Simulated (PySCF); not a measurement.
# N, N⁺, N²⁺, N³⁺: ionisation energies in dyall-av3z

Each state of nitrogen is computed at each level; their differences give the ionisation energy. How far do the methods differ?

Program: PySCF 2.14.0. Level of theory: unrestricted determinants in a Gaussian basis, no spin-orbit coupling in the energies. These are calculated values, not measurements, unless marked.

## (1) The system

* Element: nitrogen (Z = 7)
* Basis: dyall-av3z
* Hamiltonian: the spin-free X2C one-electron Hamiltonian (Gaussian nucleus)
* State 1: N: [He] 2s2 2p3, high-spin 4S determinant
* State 2: N⁺: [He] 2s2 2p2, high-spin 3P determinant
* State 3: N²⁺: [He] 2s2 2p1, 2P determinant
* State 4: N³⁺: [He] 2s2, closed-shell 1S
* Methods: UHF, LDA, PBE, PBE0, r2SCAN, revPBE, TPSSh, BP86, PBEsol, MP2
* Core shells frozen in the correlated runs: valence: 1s2 (for N)

The outer shells:

N [He] 2s2 2p3
```
[He] core
2s [↑↓]
2p [↑ ][↑ ][↑ ]
```

N+ [He] 2s2 2p2
```
[He] core
2s [↑↓]
2p [↑ ][↑ ][  ]
```

N2+ [He] 2s2 2p1
```
[He] core
2s [↑↓]
2p [↑ ][  ][  ]
```

N3+ [He] 2s2
```
[He] core
2s [↑↓]
```

One driver process ran all states and methods and kept the integrals in memory. Each run is shown as a PySCF script that sums up its settings (the driver passes frozen orbitals as a list and adds second-order terms of double hybrids); the logs are those of the runs themselves. The driver starts from symmetry-adapted Hartree-Fock orbitals, holds the occupation by maximum overlap and uses a logarithmic radial grid for functionals, so a plain start would take other cycles.

The integrals over 71 functions and the set-up took 0.43 s of CPU time.

## (2) N

Level: UHF.

Input file input.py:

```python
from pyscf import gto, scf, dft, mp, cc
import basis_set_exchange as bse
mol = gto.M(atom="N 0 0 0", charge=0, spin=3, symmetry="D2h",
            basis=gto.basis.parse(bse.get_basis("dyall-av3z", elements=["N"], fmt="nwchem")),
            nucmod="G")
mf = scf.UHF(mol).sfx2c1e()
mf.irrep_nelec = {'Ag': (2, 2), 'B1u': (1, 0), 'B2u': (1, 0), 'B3u': (1, 0)}
mf.kernel()
```

Output:

```text
damping factor = 0
level_shift factor = 0
DIIS = <class 'pyscf.scf.diis.CDIIS'>
diis_start_cycle = 1
diis_space = 10
diis_damp = 0
SCF conv_tol = 1e-09
SCF conv_tol_grad = None
number electrons alpha = 5  beta = 2
cycle= 1 E= -54.4337834735979  delta_E= -1.54e-11  |g|= 1.1e-06  |ddm|= 7.09e-06
converged SCF energy = -54.4337834735979  <S^2> = 3.7578532  2S+1 = 4.0039247
```

It used 2 s of CPU time after the integrals (shared host).

The occupied shells:

```tsv
shell	electrons	mean orbital energy (eV)	spread (eV)	rms radius (bohr)
1s α	1	-426.64	0	0.265
1s β	1	-424.21	0	0.265
2s α	1	-31.675	0	1.48
2s β	1	-19.777	0	1.48
2p α	3	-15.528	0	1.59
```

⟨S²⟩ = 3.758, ⟨L²⟩ = 0.00.

Spin-orbit constants on these orbitals (cm⁻¹; bare nucleus, screened nucleus, mean field): 2p 127.8, 91.32, 76.19.

Level: LDA.

input.py, as changed from the run before:

```diff
@@ -5,3 +5,3 @@
             nucmod="G")
-mf = scf.UHF(mol).sfx2c1e()
+mf = dft.UKS(mol, xc="LDA,VWN").sfx2c1e()
 mf.irrep_nelec = {'Ag': (2, 2), 'B1u': (1, 0), 'B2u': (1, 0), 'B3u': (1, 0)}
```

Output:

```text
damping factor = 0
level_shift factor = 0
DIIS = <class 'pyscf.scf.diis.CDIIS'>
diis_start_cycle = 1
diis_space = 10
diis_damp = 0
SCF conv_tol = 1e-09
SCF conv_tol_grad = None
number electrons alpha = 5  beta = 2
XC functionals = LDA,VWN
    P. A. M. Dirac.,  Math. Proc. Cambridge Philos. Soc. 26, 376 (1930)
    F. Bloch.,  Z. Phys. 57, 545 (1929)
    S. H. Vosko, L. Wilk, and M. Nusair.,  Can. J. Phys. 58, 1200 (1980)
cycle= 1 E= -54.1655410047345  delta_E= -0.00882  |g|= 0.03  |ddm|= 0.0877
cycle= 2 E= -54.1655713848318  delta_E= -3.04e-05  |g|= 0.0185  |ddm|= 0.0215
cycle= 3 E= -54.1657065489476  delta_E= -0.000135  |g|= 0.00412  |ddm|= 0.0114
cycle= 4 E= -54.165714150743  delta_E= -7.6e-06  |g|= 4.66e-05  |ddm|= 0.00223
cycle= 5 E= -54.1657141520854  delta_E= -1.34e-09  |g|= 8.86e-06  |ddm|= 3.86e-05
cycle= 6 E= -54.1657141521238  delta_E= -3.84e-11  |g|= 1.74e-07  |ddm|= 5.96e-06
converged SCF energy = -54.1657141521238  <S^2> = 3.7531911  2S+1 = 4.0015952
```

It used 0.53 s of CPU time after the integrals (shared host).

Level: PBE.

input.py, as changed from the run before:

```diff
@@ -5,3 +5,3 @@
             nucmod="G")
-mf = dft.UKS(mol, xc="LDA,VWN").sfx2c1e()
+mf = dft.UKS(mol, xc="PBE").sfx2c1e()
 mf.irrep_nelec = {'Ag': (2, 2), 'B1u': (1, 0), 'B2u': (1, 0), 'B3u': (1, 0)}
```

Output:

```text
damping factor = 0
level_shift factor = 0
DIIS = <class 'pyscf.scf.diis.CDIIS'>
diis_start_cycle = 1
diis_space = 10
diis_damp = 0
SCF conv_tol = 1e-09
SCF conv_tol_grad = None
number electrons alpha = 5  beta = 2
XC functionals = PBE
    J. P. Perdew, K. Burke, and M. Ernzerhof.,  Phys. Rev. Lett. 77, 3865 (1996)
    J. P. Perdew, K. Burke, and M. Ernzerhof.,  Phys. Rev. Lett. 78, 1396 (1997)
    J. P. Perdew, K. Burke, and M. Ernzerhof.,  Phys. Rev. Lett. 77, 3865 (1996)
    J. P. Perdew, K. Burke, and M. Ernzerhof.,  Phys. Rev. Lett. 78, 1396 (1997)
cycle= 1 E= -54.5657657692998  delta_E= -0.00581  |g|= 0.0113  |ddm|= 0.092
cycle= 2 E= -54.5657827558325  delta_E= -1.7e-05  |g|= 0.00936  |ddm|= 0.0139
cycle= 3 E= -54.5658232312988  delta_E= -4.05e-05  |g|= 0.00071  |ddm|= 0.00544
cycle= 4 E= -54.5658234228811  delta_E= -1.92e-07  |g|= 6.7e-05  |ddm|= 0.000401
cycle= 5 E= -54.5658234250407  delta_E= -2.16e-09  |g|= 7.61e-06  |ddm|= 5.23e-05
cycle= 6 E= -54.5658234250708  delta_E= -3.01e-11  |g|= 9.06e-08  |ddm|= 4.51e-06
converged SCF energy = -54.5658234250708  <S^2> = 3.7525021  2S+1 = 4.0012509
```

It used 0.71 s of CPU time after the integrals (shared host).

Level: PBE0.

input.py, as changed from the run before:

```diff
@@ -5,3 +5,3 @@
             nucmod="G")
-mf = dft.UKS(mol, xc="PBE").sfx2c1e()
+mf = dft.UKS(mol, xc="PBE0").sfx2c1e()
 mf.irrep_nelec = {'Ag': (2, 2), 'B1u': (1, 0), 'B2u': (1, 0), 'B3u': (1, 0)}
```

Output:

```text
damping factor = 0
level_shift factor = 0
DIIS = <class 'pyscf.scf.diis.CDIIS'>
diis_start_cycle = 1
diis_space = 10
diis_damp = 0
SCF conv_tol = 1e-09
SCF conv_tol_grad = None
number electrons alpha = 5  beta = 2
XC functionals = PBE0
    C. Adamo and V. Barone.,  J. Chem. Phys. 110, 6158 (1999)
    M. Ernzerhof and G. E. Scuseria.,  J. Chem. Phys. 110, 5029 (1999)
cycle= 1 E= -54.5763941935612  delta_E= -0.00304  |g|= 0.00754  |ddm|= 0.0581
cycle= 2 E= -54.5764298742367  delta_E= -3.57e-05  |g|= 0.00123  |ddm|= 0.00823
cycle= 3 E= -54.5764313459168  delta_E= -1.47e-06  |g|= 0.000164  |ddm|= 0.00175
cycle= 4 E= -54.5764313677084  delta_E= -2.18e-08  |g|= 4.46e-05  |ddm|= 0.000206
cycle= 5 E= -54.5764313685209  delta_E= -8.12e-10  |g|= 3.93e-06  |ddm|= 2.63e-05
converged SCF energy = -54.5764313685209  <S^2> = 3.7530096  2S+1 = 4.0015045
```

It used 0.89 s of CPU time after the integrals (shared host).

Level: r2SCAN.

input.py, as changed from the run before:

```diff
@@ -5,3 +5,3 @@
             nucmod="G")
-mf = dft.UKS(mol, xc="PBE0").sfx2c1e()
+mf = dft.UKS(mol, xc="R2SCAN").sfx2c1e()
 mf.irrep_nelec = {'Ag': (2, 2), 'B1u': (1, 0), 'B2u': (1, 0), 'B3u': (1, 0)}
```

Output:

```text
damping factor = 0
level_shift factor = 0
DIIS = <class 'pyscf.scf.diis.CDIIS'>
diis_start_cycle = 1
diis_space = 10
diis_damp = 0
SCF conv_tol = 1e-09
SCF conv_tol_grad = None
number electrons alpha = 5  beta = 2
XC functionals = R2SCAN
    J. W. Furness, A. D. Kaplan, J. Ning, J. P. Perdew, and J. Sun.,  J. Phys. Chem. Lett. 11, 8208-8215 (2020)
    J. W. Furness, A. D. Kaplan, J. Ning, J. P. Perdew, and J. Sun.,  J. Phys. Chem. Lett. 11, 9248-9248 (2020)
    J. W. Furness, A. D. Kaplan, J. Ning, J. P. Perdew, and J. Sun.,  J. Phys. Chem. Lett. 11, 8208-8215 (2020)
    J. W. Furness, A. D. Kaplan, J. Ning, J. P. Perdew, and J. Sun.,  J. Phys. Chem. Lett. 11, 9248-9248 (2020)
cycle= 1 E= -54.6135421447168  delta_E= -0.00242  |g|= 0.00745  |ddm|= 0.0541
cycle= 2 E= -54.6135583171611  delta_E= -1.62e-05  |g|= 0.000868  |ddm|= 0.00852
cycle= 3 E= -54.6135588906596  delta_E= -5.73e-07  |g|= 0.000254  |ddm|= 0.00173
cycle= 4 E= -54.6135589208826  delta_E= -3.02e-08  |g|= 0.000112  |ddm|= 0.000214
cycle= 5 E= -54.6135589270101  delta_E= -6.13e-09  |g|= 7.75e-06  |ddm|= 0.000103
cycle= 6 E= -54.6135589270404  delta_E= -3.03e-11  |g|= 7.37e-07  |ddm|= 9.67e-06
converged SCF energy = -54.6135589270404  <S^2> = 3.7547602  2S+1 = 4.0023794
```

It used 1.6 s of CPU time after the integrals (shared host).

Level: revPBE.

input.py, as changed from the run before:

```diff
@@ -5,3 +5,3 @@
             nucmod="G")
-mf = dft.UKS(mol, xc="R2SCAN").sfx2c1e()
+mf = dft.UKS(mol, xc="PBE_R,PBE").sfx2c1e()
 mf.irrep_nelec = {'Ag': (2, 2), 'B1u': (1, 0), 'B2u': (1, 0), 'B3u': (1, 0)}
```

Output:

```text
damping factor = 0
level_shift factor = 0
DIIS = <class 'pyscf.scf.diis.CDIIS'>
diis_start_cycle = 1
diis_space = 10
diis_damp = 0
SCF conv_tol = 1e-09
SCF conv_tol_grad = None
number electrons alpha = 5  beta = 2
XC functionals = PBE_R,PBE
    Y. Zhang and W. Yang.,  Phys. Rev. Lett. 80, 890 (1998)
    J. P. Perdew, K. Burke, and M. Ernzerhof.,  Phys. Rev. Lett. 77, 3865 (1996)
    J. P. Perdew, K. Burke, and M. Ernzerhof.,  Phys. Rev. Lett. 78, 1396 (1997)
cycle= 1 E= -54.6213711324995  delta_E= -0.00507  |g|= 0.0112  |ddm|= 0.0927
cycle= 2 E= -54.6213917972707  delta_E= -2.07e-05  |g|= 0.00945  |ddm|= 0.0151
cycle= 3 E= -54.6214343530551  delta_E= -4.26e-05  |g|= 0.000641  |ddm|= 0.00559
cycle= 4 E= -54.6214344825333  delta_E= -1.29e-07  |g|= 0.000109  |ddm|= 0.00039
cycle= 5 E= -54.6214344884523  delta_E= -5.92e-09  |g|= 6.08e-06  |ddm|= 7.82e-05
cycle= 6 E= -54.6214344884706  delta_E= -1.83e-11  |g|= 2.38e-07  |ddm|= 3.61e-06
converged SCF energy = -54.6214344884706  <S^2> = 3.75267  2S+1 = 4.0013348
```

It used 0.73 s of CPU time after the integrals (shared host).

Level: TPSSh.

input.py, as changed from the run before:

```diff
@@ -5,3 +5,3 @@
             nucmod="G")
-mf = dft.UKS(mol, xc="PBE_R,PBE").sfx2c1e()
+mf = dft.UKS(mol, xc="TPSSH").sfx2c1e()
 mf.irrep_nelec = {'Ag': (2, 2), 'B1u': (1, 0), 'B2u': (1, 0), 'B3u': (1, 0)}
```

Output:

```text
damping factor = 0
level_shift factor = 0
DIIS = <class 'pyscf.scf.diis.CDIIS'>
diis_start_cycle = 1
diis_space = 10
diis_damp = 0
SCF conv_tol = 1e-09
SCF conv_tol_grad = None
number electrons alpha = 5  beta = 2
XC functionals = TPSSH
    V. N. Staroverov, G. E. Scuseria, J. Tao, and J. P. Perdew.,  J. Chem. Phys. 119, 12129 (2003)
cycle= 1 E= -54.6424201803824  delta_E= -0.00257  |g|= 0.00666  |ddm|= 0.0658
cycle= 2 E= -54.6424324116654  delta_E= -1.22e-05  |g|= 0.00072  |ddm|= 0.00585
cycle= 3 E= -54.6424326766494  delta_E= -2.65e-07  |g|= 9.63e-05  |ddm|= 0.000871
cycle= 4 E= -54.6424326805716  delta_E= -3.92e-09  |g|= 1.15e-05  |ddm|= 0.000102
cycle= 5 E= -54.6424326805983  delta_E= -2.67e-11  |g|= 5.24e-06  |ddm|= 8.9e-06
converged SCF energy = -54.6424326805983  <S^2> = 3.7537101  2S+1 = 4.0018546
```

CPU time 1.8 s on a shared host, the integrals not counted.

Level: BP86.

input.py, as changed from the run before:

```diff
@@ -5,3 +5,3 @@
             nucmod="G")
-mf = dft.UKS(mol, xc="TPSSH").sfx2c1e()
+mf = dft.UKS(mol, xc="B88,P86").sfx2c1e()
 mf.irrep_nelec = {'Ag': (2, 2), 'B1u': (1, 0), 'B2u': (1, 0), 'B3u': (1, 0)}
```

Output:

```text
damping factor = 0
level_shift factor = 0
DIIS = <class 'pyscf.scf.diis.CDIIS'>
diis_start_cycle = 1
diis_space = 10
diis_damp = 0
SCF conv_tol = 1e-09
SCF conv_tol_grad = None
number electrons alpha = 5  beta = 2
XC functionals = B88,P86
    A. D. Becke.,  Phys. Rev. A 38, 3098 (1988)
    J. P. Perdew.,  Phys. Rev. B 33, 8822 (1986)
cycle= 1 E= -54.6264463553827  delta_E= -0.00545  |g|= 0.00949  |ddm|= 0.0788
cycle= 2 E= -54.6264616627787  delta_E= -1.53e-05  |g|= 0.00666  |ddm|= 0.0105
cycle= 3 E= -54.6264812723856  delta_E= -1.96e-05  |g|= 0.00109  |ddm|= 0.00398
cycle= 4 E= -54.6264817430101  delta_E= -4.71e-07  |g|= 6.5e-05  |ddm|= 0.000593
cycle= 5 E= -54.626481744935  delta_E= -1.92e-09  |g|= 4.92e-06  |ddm|= 4.9e-05
cycle= 6 E= -54.626481744947  delta_E= -1.2e-11  |g|= 1.15e-07  |ddm|= 2.73e-06
converged SCF energy = -54.626481744947  <S^2> = 3.7526355  2S+1 = 4.0013176
```

CPU time 0.79 s on a shared host, the integrals not counted.

Level: PBEsol.

input.py, as changed from the run before:

```diff
@@ -5,3 +5,3 @@
             nucmod="G")
-mf = dft.UKS(mol, xc="B88,P86").sfx2c1e()
+mf = dft.UKS(mol, xc="PBEsol").sfx2c1e()
 mf.irrep_nelec = {'Ag': (2, 2), 'B1u': (1, 0), 'B2u': (1, 0), 'B3u': (1, 0)}
```

Output:

```text
damping factor = 0
level_shift factor = 0
DIIS = <class 'pyscf.scf.diis.CDIIS'>
diis_start_cycle = 1
diis_space = 10
diis_damp = 0
SCF conv_tol = 1e-09
SCF conv_tol_grad = None
number electrons alpha = 5  beta = 2
XC functionals = PBEsol
    J. P. Perdew, A. Ruzsinszky, G. I. Csonka, O. A. Vydrov, G. E. Scuseria, L. A. Constantin, X. Zhou, and K. Burke.,  Phys. Rev. Lett. 100, 136406 (2008)
    J. P. Perdew, A. Ruzsinszky, G. I. Csonka, O. A. Vydrov, G. E. Scuseria, L. A. Constantin, X. Zhou, and K. Burke.,  Phys. Rev. Lett. 100, 136406 (2008)
cycle= 1 E= -54.3564091342928  delta_E= -0.00582  |g|= 0.0212  |ddm|= 0.0829
cycle= 2 E= -54.3564438412732  delta_E= -3.47e-05  |g|= 0.016  |ddm|= 0.02
cycle= 3 E= -54.3565542352242  delta_E= -0.00011  |g|= 0.0016  |ddm|= 0.00915
cycle= 4 E= -54.3565553842143  delta_E= -1.15e-06  |g|= 4.11e-05  |ddm|= 0.000939
cycle= 5 E= -54.3565553852241  delta_E= -1.01e-09  |g|= 5.51e-06  |ddm|= 4.79e-05
cycle= 6 E= -54.356555385239  delta_E= -1.49e-11  |g|= 3.49e-07  |ddm|= 3.63e-06
converged SCF energy = -54.356555385239  <S^2> = 3.7525573  2S+1 = 4.0012784
```

It used 0.82 s of CPU time after the integrals (shared host).

(Continued in part 2 of 4.)
